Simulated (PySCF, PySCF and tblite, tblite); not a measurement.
# C₃H₈O: conformers and averaged spectra, part 4 of 4

PySCF and tblite. Atoms count from 0.

### 21 Couplings, conformer 3: B3LYP/pcJ-1

What the job is given:

```
{"job": {"xc": "B3LYP", "basis": "pcJ-1", "kind": "j"}, "charge": 0, "multiplicity": 1}
C      0.903011     0.889537     0.410090
C      0.588307    -0.457867    -0.221047
C     -0.893058    -0.805790    -0.198149
O     -1.687639     0.093086    -0.926119
H      1.980863     1.108244     0.385737
H      0.400060     1.710320    -0.127242
H      0.580186     0.926923     1.464036
H      0.932284    -0.468210    -1.269191
H      1.142819    -1.256529     0.301107
H     -1.047554    -1.795322    -0.656828
H     -1.236262    -0.889517     0.854966
H     -1.661818     0.944439    -0.478515
```

The log of the run:

```text
coarse grid: 9304 points
cycle   1  E = -194.2319601549  dE =  2.073e-01  |g| = 7.022e-01  |ddm| = 2.417e+00
cycle   2  E = -194.1290344092  dE =  1.029e-01  |g| = 1.038e+00  |ddm| = 1.416e+00
cycle   3  E = -194.3251418799  dE = -1.961e-01  |g| = 8.405e-02  |ddm| = 9.485e-01
cycle   4  E = -194.3261677907  dE = -1.026e-03  |g| = 4.340e-02  |ddm| = 8.412e-02
cycle   5  E = -194.3265942344  dE = -4.264e-04  |g| = 6.890e-03  |ddm| = 3.480e-02
cycle   6  E = -194.3266041898  dE = -9.955e-06  |g| = 8.297e-04  |ddm| = 6.125e-03
final grid: 87808 points
cycle   7  E = -194.3693764440  dE = -1.010e-04  |g| = 5.646e-03  |ddm| = 1.400e-02
cycle   8  E = -194.3693717241  dE =  4.720e-06  |g| = 7.035e-03  |ddm| = 8.809e-03
cycle   9  E = -194.3693834303  dE = -1.171e-05  |g| = 6.456e-04  |ddm| = 5.118e-03
cycle  10  E = -194.3693834499  dE = -1.966e-08  |g| = 5.554e-04  |ddm| = 8.376e-04
cycle  11  E = -194.3693835023  dE = -5.242e-08  |g| = 2.524e-05  |ddm| = 3.865e-04
cycle  12  E = -194.3693835024  dE = -9.987e-11  |g| = 1.047e-05  |ddm| = 2.583e-05
converged SCF energy = -194.3693835024

Indirect spin-spin couplings (Hz)
  i      j    bonds     total        FC       PSO       DSO        SD
  0 C    1 C    1     37.664    37.859    -0.366     0.172         -
  0 C    2 C    2     -1.724    -1.603    -0.125     0.004         -
  0 C    3 O    3     -0.471    -0.518     0.037     0.010         -
  0 C    4 H    1    135.434   133.648     1.218     0.568         -
  0 C    5 H    1    128.538   126.613     1.293     0.632         -
  0 C    6 H    1    129.793   127.926     1.260     0.607         -
  0 C    7 H    2     -2.471    -2.473     0.214    -0.212         -
  0 C    8 H    2     -3.761    -3.728     0.195    -0.228         -
  0 C    9 H    3      9.188     9.236     0.423    -0.471         -
  0 C   10 H    3      4.274     4.233     0.071    -0.030         -
  1 C    2 C    1     37.493    37.996    -0.721     0.219         -
  1 C    3 O    2     -0.989    -1.209     0.206     0.014         -
  1 C    4 H    2     -3.010    -3.023     0.231    -0.218         -
  1 C    5 H    2     -3.691    -3.752     0.238    -0.177         -
  1 C    6 H    2     -3.193    -3.225     0.228    -0.196         -
  1 C    7 H    1    132.751   131.003     0.914     0.834         -
  1 C    8 H    1    128.871   127.013     1.049     0.809         -
  1 C    9 H    2     -1.585    -1.458     0.021    -0.147         -
  1 C   10 H    2      0.714     0.804     0.040    -0.130         -
  1 C   11 H    3      0.128     0.155     0.066    -0.093         -
  2 C    3 O    1     20.928    21.592    -0.570    -0.094         -
  2 C    4 H    3     11.421    11.466     0.375    -0.421         -
  2 C    5 H    3      2.258     2.316    -0.020    -0.038         -
  2 C    6 H    3      3.027     3.060    -0.059     0.026         -
  2 C    7 H    2     -5.574    -5.503     0.014    -0.085         -
  2 C    8 H    2      0.290     0.322     0.044    -0.076         -
  2 C    9 H    1    148.569   147.545     0.107     0.917         -
  2 C   10 H    1    139.429   138.289     0.193     0.947         -
  2 C   11 H    2     -3.039    -3.126     0.643    -0.556         -
  3 O    4 H    4     -0.328    -0.324    -0.197     0.193         -
  3 O    7 H    3     -0.871    -0.807    -0.100     0.035         -
  3 O    8 H    3     -4.768    -4.996    -0.062     0.290         -
  3 O    9 H    2    -15.256   -14.667    -0.713     0.124         -
  3 O   10 H    2     -2.246    -1.818    -0.635     0.206         -
  3 O   11 H    1    -70.735   -57.797   -12.606    -0.332         -
  4 H    5 H    2    -15.260   -15.352     2.538    -2.445         -
  4 H    6 H    2    -14.561   -14.635     2.646    -2.572         -
  4 H    7 H    3      3.389     3.504     0.445    -0.560         -
  4 H    8 H    3      4.557     4.680     0.451    -0.574         -
  4 H    9 H    4      1.200     1.263     1.671    -1.733         -
  4 H   10 H    4     -0.488    -0.408     1.446    -1.526         -
  5 H    6 H    2    -12.573   -12.682     2.537    -2.428         -
  5 H    7 H    3      4.446     4.546     0.379    -0.479         -
  5 H    8 H    3     17.409    17.515     2.734    -2.839         -
  5 H    9 H    4     -0.775    -0.627     1.625    -1.773         -
  5 H   10 H    4     -0.389    -0.251     0.657    -0.794         -
  5 H   11 H    5     -0.226    -0.486    -2.998     3.258         -
  6 H    7 H    3     16.464    16.566     2.745    -2.847         -
  6 H    8 H    3      3.769     3.880     0.528    -0.639         -
  6 H    9 H    4     -0.422    -0.308     1.485    -1.599         -
  6 H   10 H    4     -0.247    -0.272    -1.096     1.121         -
  7 H    8 H    2    -15.114   -15.245     2.234    -2.102         -
  7 H    9 H    3      4.590     4.667     0.218    -0.295         -
  7 H   10 H    3     13.378    13.516     2.697    -2.836         -
  7 H   11 H    4     -0.448    -0.224     0.982    -1.206         -
  8 H    9 H    3      2.603     2.681     0.186    -0.264         -
  8 H   10 H    3      1.817     1.874     0.245    -0.302         -
  8 H   11 H    4     -0.795    -0.604     1.852    -2.043         -
  9 H   10 H    2    -13.616   -13.640     2.005    -1.981         -
  9 H   11 H    3     17.347    17.464     4.496    -4.613         -
 10 H   11 H    3      2.769     2.948     0.553    -0.732         -
```

It took 12 s on 1 thread of Arm Neoverse V2, shared host; peak memory 0.83 GiB.

This run: HOMO -7.46 eV, LUMO 0.93 eV; dipole 1.69 D.

### 22 Couplings, conformer 4: B3LYP/pcJ-1

What the job is given:

```
{"job": {"xc": "B3LYP", "basis": "pcJ-1", "kind": "j"}, "charge": 0, "multiplicity": 1}
C     -1.365632    -0.407849    -0.123317
C     -0.306537     0.387300     0.622791
C      1.034769     0.405527    -0.081681
O      1.514335    -0.911820    -0.171682
H     -1.567804     0.029804    -1.114332
H     -1.028712    -1.442596    -0.278537
H     -2.315850    -0.434407     0.430127
H     -0.635232     1.430246     0.769066
H     -0.157086    -0.038191     1.630026
H      0.911055     0.861324    -1.086983
H      1.736053     1.054797     0.481398
H      2.325237    -0.907513    -0.688201
```

The log of the run:

```text
coarse grid: 9304 points
cycle   1  E = -194.2296136343  dE =  2.140e-01  |g| = 7.139e-01  |ddm| = 2.418e+00
cycle   2  E = -194.1139171031  dE =  1.157e-01  |g| = 1.072e+00  |ddm| = 1.435e+00
cycle   3  E = -194.3266542801  dE = -2.127e-01  |g| = 6.988e-02  |ddm| = 9.568e-01
cycle   4  E = -194.3272450769  dE = -5.908e-04  |g| = 4.197e-02  |ddm| = 7.253e-02
cycle   5  E = -194.3276392350  dE = -3.942e-04  |g| = 5.803e-03  |ddm| = 3.248e-02
cycle   6  E = -194.3276462016  dE = -6.967e-06  |g| = 7.579e-04  |ddm| = 4.514e-03
final grid: 87808 points
cycle   7  E = -194.3693223751  dE = -9.937e-05  |g| = 5.823e-03  |ddm| = 1.543e-02
cycle   8  E = -194.3693173627  dE =  5.012e-06  |g| = 7.231e-03  |ddm| = 9.065e-03
cycle   9  E = -194.3693298522  dE = -1.249e-05  |g| = 4.614e-04  |ddm| = 5.240e-03
cycle  10  E = -194.3693298558  dE = -3.585e-09  |g| = 4.398e-04  |ddm| = 6.008e-04
cycle  11  E = -194.3693298887  dE = -3.296e-08  |g| = 1.896e-05  |ddm| = 3.064e-04
cycle  12  E = -194.3693298888  dE = -4.536e-11  |g| = 1.074e-05  |ddm| = 1.965e-05
converged SCF energy = -194.3693298888

Indirect spin-spin couplings (Hz)
  i      j    bonds     total        FC       PSO       DSO        SD
  0 C    1 C    1     37.333    37.507    -0.348     0.174         -
  0 C    2 C    2     -1.913    -1.777    -0.139     0.002         -
  0 C    3 O    3     -1.819    -1.905     0.089    -0.004         -
  0 C    4 H    1    129.371   127.479     1.280     0.612         -
  0 C    5 H    1    135.800   134.105     1.068     0.627         -
  0 C    6 H    1    132.585   130.731     1.279     0.575         -
  0 C    7 H    2     -3.860    -3.829     0.206    -0.237         -
  0 C    8 H    2     -2.381    -2.391     0.220    -0.210         -
  0 C    9 H    3      4.246     4.206     0.047    -0.007         -
  0 C   10 H    3      8.808     8.856     0.422    -0.470         -
  1 C    2 C    1     40.748    41.301    -0.773     0.220         -
  1 C    3 O    2     -9.587    -9.683     0.099    -0.003         -
  1 C    4 H    2     -3.527    -3.547     0.209    -0.189         -
  1 C    5 H    2     -4.612    -4.651     0.199    -0.160         -
  1 C    6 H    2     -2.712    -2.723     0.222    -0.210         -
  1 C    7 H    1    128.928   127.060     1.051     0.816         -
  1 C    8 H    1    131.749   129.996     0.906     0.847         -
  1 C    9 H    2     -2.851    -2.781     0.054    -0.123         -
  1 C   10 H    2     -1.874    -1.757     0.025    -0.141         -
  1 C   11 H    3     10.522    10.588     0.694    -0.760         -
  2 C    3 O    1     19.630    20.587    -0.860    -0.096         -
  2 C    4 H    3      2.781     2.816    -0.047     0.012         -
  2 C    5 H    3      2.632     2.688    -0.034    -0.022         -
  2 C    6 H    3     11.348    11.393     0.382    -0.428         -
  2 C    7 H    2      0.582     0.645     0.015    -0.078         -
  2 C    8 H    2     -6.129    -6.049     0.003    -0.084         -
  2 C    9 H    1    139.530   138.392     0.188     0.950         -
  2 C   10 H    1    143.380   142.275     0.182     0.923         -
  2 C   11 H    2     -2.408    -2.424     0.624    -0.608         -
  3 O    4 H    4      0.162     0.166    -0.078     0.074         -
  3 O    7 H    3    -11.235   -11.319    -0.199     0.282         -
  3 O    8 H    3     -2.405    -2.266    -0.123    -0.016         -
  3 O    9 H    2     -2.552    -2.103    -0.651     0.202         -
  3 O   10 H    2     -3.270    -2.851    -0.626     0.207         -
  3 O   11 H    1    -73.015   -59.986   -12.721    -0.308         -
  4 H    5 H    2    -13.875   -13.971     2.511    -2.416         -
  4 H    6 H    2    -13.934   -14.018     2.667    -2.583         -
  4 H    7 H    3      4.392     4.503     0.475    -0.586         -
  4 H    8 H    3     16.227    16.329     2.743    -2.844         -
  4 H    9 H    4     -0.262    -0.295    -1.149     1.181         -
  4 H   10 H    4     -0.392    -0.286     1.449    -1.554         -
  5 H    6 H    2    -13.853   -13.936     2.670    -2.586         -
  5 H    7 H    3     17.025    17.129     2.752    -2.855         -
  5 H    8 H    3      4.000     4.103     0.433    -0.537         -
  5 H    9 H    4     -0.436    -0.303     0.474    -0.607         -
  5 H   10 H    4     -0.773    -0.639     1.679    -1.813         -
  5 H   11 H    5     -0.187    -0.067     1.533    -1.654         -
  6 H    7 H    3      3.776     3.901     0.527    -0.652         -
  6 H    8 H    3      3.812     3.917     0.386    -0.491         -
  6 H    9 H    4     -0.392    -0.312     1.479    -1.559         -
  6 H   10 H    4      1.230     1.290     1.673    -1.733         -
  6 H   11 H    5     -0.216    -0.087     1.904    -2.032         -
  7 H    8 H    2    -15.254   -15.383     2.206    -2.076         -
  7 H    9 H    3      1.958     2.033     0.313    -0.388         -
  7 H   10 H    3      2.666     2.744     0.063    -0.140         -
  7 H   11 H    4      2.624     2.748     2.358    -2.482         -
  8 H    9 H    3     13.639    13.779     2.727    -2.866         -
  8 H   10 H    3      4.304     4.399     0.260    -0.355         -
  8 H   11 H    4     -0.393    -0.243     2.528    -2.678         -
  9 H   10 H    2     -8.580    -8.619     2.028    -1.990         -
  9 H   11 H    3      1.991     2.169     0.581    -0.759         -
 10 H   11 H    3      0.490     0.712     0.995    -1.217         -
```

Wall time 12 s (1 thread of Arm Neoverse V2, shared host); peak memory 0.83 GiB.

In short: HOMO -7.43 eV, LUMO 1.04 eV; dipole 1.59 D.

### 23 The ensemble: properties at WP04/pcSseg-1 in chloroform

What the job is given:

```
{"job": {"study": "conf", "smiles": "CCCO", "search": {"seed": 8905, "n_embed": 90, "ff_keep": 18, "window": 3.0, "nmax": 8, "temps": [220, 260, 298.15, 340, 380], "t_ref": 298.15, "order": 0.002, "geom": true}, "level": {"nmr": {"xc": "WP04", "basis": "pcSseg-1", "solvent": "chloroform"}, "sp": {"xc": "B3LYP", "basis": "def2-TZVP", "solvent": "chloroform"}, "j": {"xc": "B3LYP", "basis": "pcJ-1", "top": 4}}, "kind": "conf"}, "charge": 0, "multiplicity": 1}
C     -1.522011    -0.100121     0.178917
C     -0.107956    -0.376853     0.661237
C      0.932105     0.527559     0.019581
O      2.230062     0.309147     0.502108
H     -2.250260    -0.773782     0.654416
H     -1.827886     0.933352     0.408992
H     -1.609867    -0.234119    -0.911573
H     -0.039694    -0.257831     1.755643
H      0.158037    -1.429709     0.450276
H      0.879671     0.424614    -1.085270
H      0.692075     1.580726     0.241587
H      2.466923    -0.603669     0.307664
```

The log of the run:

```text
conformer  sym    E(xTB)   E(DFT)   G(298.15 K)  weight  dipole/D
    1     C1      0.000    0.000    0.000   0.2636    1.978
    2     C1      0.133    0.095    0.127   0.2127    1.960
    3     C1      0.355    0.067    0.088   0.2272    1.950
    4     C1      1.723    0.391    0.230   0.1787    1.809
    5     Cs      1.366    0.271    0.477   0.1178    1.758

mean shielding (ppm) by class
class atoms           220 K      260 K   298.15 K      340 K      380 K
  0 C  0            159.233    159.217    159.205    159.194    159.186
  1 C  1            142.013    142.046     142.07    142.091    142.107
  2 C  2            104.422    104.434    104.443     104.45    104.455
  3 O  3            293.001    293.117    293.199    293.269    293.322
  4 H  4,5,6         30.601     30.599     30.598     30.597     30.597
  5 H  7,8           30.205     30.205     30.205     30.205     30.205
  6 H  9,10          28.108     28.105     28.103     28.102       28.1
  7 H  11            30.822     30.819     30.818     30.817     30.816
```

Wall time 1.7 min (1 thread of Arm Neoverse V2, shared host). This counts the runs that the step sums up.

The search (ETKDG and KDG, MMFF94s, GFN2-xTB) embedded 90 structures, kept 5 distinct ones after the force field and 5 after xTB; 5 were carried on (window 3.0 kcal/mol at the search's own energies). Energies: B3LYP/def2-TZVP in chloroform with D3(BJ).

The conformers at 298 K:

| no. | group | mirror pair | ΔE xTB | ΔE DFT | ΔG | weight (%) | μ (D) | C0–C1–C2–O3 (°) | C1–C2–O3–H11 (°) | A, B, C (GHz) |
| --- | --- | --- | --- | --- | --- | --- | --- | --- | --- | --- |
| 1 | C1 | yes | 0.00 | 0.00 | 0.00 | 26.4 | 1.98 | 178 | 60 | 26.26, 3.79, 3.56 |
| 2 | C1 | yes | 0.13 | 0.10 | 0.13 | 21.3 | 1.96 | -58 | -61 | 14.23, 5.13, 4.35 |
| 3 | C1 | yes | 0.35 | 0.07 | 0.09 | 22.7 | 1.95 | 62 | -67 | 14.32, 5.13, 4.30 |
| 4 | C1 | yes | 1.72 | 0.39 | 0.23 | 17.9 | 1.81 | -62 | 175 | 14.48, 5.17, 4.36 |
| 5 | Cs | no | 1.37 | 0.27 | 0.48 | 11.8 | 1.76 | -179 | -178 | 26.78, 3.83, 3.58 |

Energies in kcal/mol. ΔG holds xTB vibrations and rotation, symmetry numbers and mirror pairs.

Weights (%) by temperature:

| no. | 220 K | 260 K | 298 K | 340 K | 380 K |
| --- | --- | --- | --- | --- | --- |
| 1 | 28.0 | 27.0 | 26.4 | 25.8 | 25.3 |
| 3 | 23.5 | 23.1 | 22.7 | 22.4 | 22.1 |
| 2 | 21.1 | 21.2 | 21.3 | 21.3 | 21.3 |
| 4 | 15.9 | 17.0 | 17.9 | 18.6 | 19.2 |
| 5 | 11.4 | 11.6 | 11.8 | 11.9 | 12.0 |

Other ways of weighting, at the same temperature:

| scheme | 1 | 3 | 2 | 4 | 5 | mean μ (D) |
| --- | --- | --- | --- | --- | --- | --- |
| DFT free energy | 26 | 23 | 21 | 18 | 12 | 1.91 |
| DFT energy, symmetry counted | 28 | 25 | 24 | 14 | 9 | 1.92 |
| DFT energy alone | 26 | 23 | 22 | 13 | 16 | 1.91 |
| xTB energy, symmetry counted | 41 | 22 | 33 | 2 | 2 | 1.96 |
| xTB free energy | 41 | 22 | 31 | 3 | 3 | 1.96 |
| lowest conformer only | 100 | 0 | 0 | 0 | 0 | 1.98 |
| equal weights | 20 | 20 | 20 | 20 | 20 | 1.89 |
| conformers found from three starts alone | 55 | 0 | 45 | 0 | 0 | 1.97 |

Shifts against references run at the same level (¹³C TMS 173.1, ¹⁷O H2O 324.9, ¹H TMS 31.55 ppm of shielding), by class of atoms, at 298 K:

| atoms | environment | no. 1 | no. 3 | no. 2 | average | measured |
| --- | --- | --- | --- | --- | --- | --- |
| C2 | sp3 CH2 bonded to O | 69.7 | 68.0 | 68.1 | 68.7 | 64.2 |
| C1 | sp3 CH2 | 32.6 | 30.5 | 31.8 | 31.0 | 25.9 |
| C0 | methyl carbon | 13.5 | 13.4 | 14.3 | 13.9 | 10.3 |
| H9, H10 | hydrogen on an sp3 CH2 bonded to O | 3.34 | 3.44 | 3.44 | 3.44 | 3.59 |
| H7, H8 | hydrogen on an sp3 CH2 | 1.35 | 1.34 | 1.28 | 1.34 | 1.59 |
| H4, H5, H6 | hydrogen on a methyl carbon | 0.87 | 0.94 | 1.04 | 0.95 | 0.94 |
| H11 | hydrogen on an alcohol oxygen | 0.61 | 1.09 | 0.16 | 0.73 | – |
| O3 | alcohol oxygen | 39.5 | 27.5 | 31.5 | 31.7 | – |

Measured: solution, not stated per compound (mostly CDCl3 or CCl4); Pretsch, Buehlmann, Badertscher, Structure Determination of Organic Compounds, 4th ed. (2009).

Couplings (Hz, B3LYP/pcJ-1; one pair named for each class, the eight largest averages at most for each number of bonds), from conformers that hold 88 % of the weight:

| pair | bonds | no. 1 | no. 3 | no. 2 | average |
| --- | --- | --- | --- | --- | --- |
| C2–H9 | 1 | 143.4 | 144.0 | 144.4 | 143.4 |
| C0–H4 | 1 | 132.0 | 131.3 | 132.8 | 132.1 |
| C1–H7 | 1 | 130.7 | 130.8 | 128.1 | 130.0 |
| O3–H11 | 1 | -70.3 | -70.7 | -70.0 | -70.9 |
| C1–C2 | 1 | 37.1 | 37.5 | 37.0 | 37.9 |
| C0–C1 | 1 | 36.3 | 37.7 | 37.9 | 37.2 |
| C2–O3 | 1 | 20.4 | 20.9 | 20.4 | 20.4 |
| H7–H8 | 2 | -13.8 | -15.1 | -15.9 | -14.9 |
| H4–H5 | 2 | -14.2 | -14.1 | -14.0 | -14.1 |
| H9–H10 | 2 | -13.1 | -13.6 | -13.4 | -12.4 |
| O3–H9 | 2 | -9.1 | -8.8 | -9.3 | -7.8 |
| C2–H7 | 2 | -5.4 | -2.6 | -2.6 | -3.5 |
| C1–H4 | 2 | -3.4 | -3.3 | -3.5 | -3.5 |
| C0–H7 | 2 | -3.8 | -3.1 | -3.0 | -3.3 |
| C2–H11 | 2 | -3.0 | -3.0 | -2.9 | -2.9 |
| H4–H7 | 3 | 8.4 | 8.3 | 8.2 | 8.3 |
| H9–H11 | 3 | 9.7 | 10.1 | 9.7 | 8.1 |
| H7–H10 | 3 | 5.2 | 8.0 | 8.1 | 7.2 |
| H7–H9 | 3 | 13.6 | 3.2 | 3.4 | 6.3 |
| C2–H4 | 3 | 7.2 | 5.6 | 5.5 | 6.0 |
| C0–H9 | 3 | 1.4 | 6.7 | 6.1 | 5.0 |
| O3–H7 | 3 | -1.1 | -2.8 | -2.8 | -3.1 |
| C1–H11 | 3 | 0.8 | 0.1 | 0.9 | 2.6 |

Effective distances for nuclear Overhauser effects, ⟨r⁻⁶⟩^(−1/6) as a mean over all pairs of two classes, so longer than the nearest pair where a class holds remote atoms (Å): H9···H11 2.44; H7···H9 2.59; H4···H7 2.64; H7···H11 2.92; H4···H9 3.10; H4···H11 3.15.

### 24 What came out

The summary covers parts 1 to 4.

| quantity | value |
| --- | --- |
| conformers | 5; the first in weight is no. 1 (C1), 26 % at 298 K |
| root-mean-square dipole | 1.91 D |
| averaged ¹³C shifts (WP04/pcSseg-1 in chloroform) | 68.7, 31.0, 13.9 ppm |
| averaged ¹H shifts (WP04/pcSseg-1 in chloroform) | 3.44, 1.34, 0.95, 0.73 ppm |

In words: Conformer 1 leads with 26 % at 298 K, and its share goes from 28 % at 220 K to 25 % at 380 K. Among conformers over 5 %, H11 differs by 0.93 ppm, while the average moves by 0.01 ppm from 220 to 380 K. Against 3 measured ¹³C shifts the average misses by 4.4 ppm, the leading conformer alone by 5.1 ppm. Against 3 measured ¹H shifts the average misses by 0.13 ppm, the leading conformer alone by 0.19 ppm. Vibration is missing from the shifts, so part of that gap is not the functional's. Among vicinal couplings, H7–H9 differs most between the conformers listed (13.6 for no. 1, 3.2 for no. 3, 3.4 for no. 2; average 6.3 Hz). Protons on O, N, S or Se exchange and bind to solvent, so their values hold for the lone molecule only.
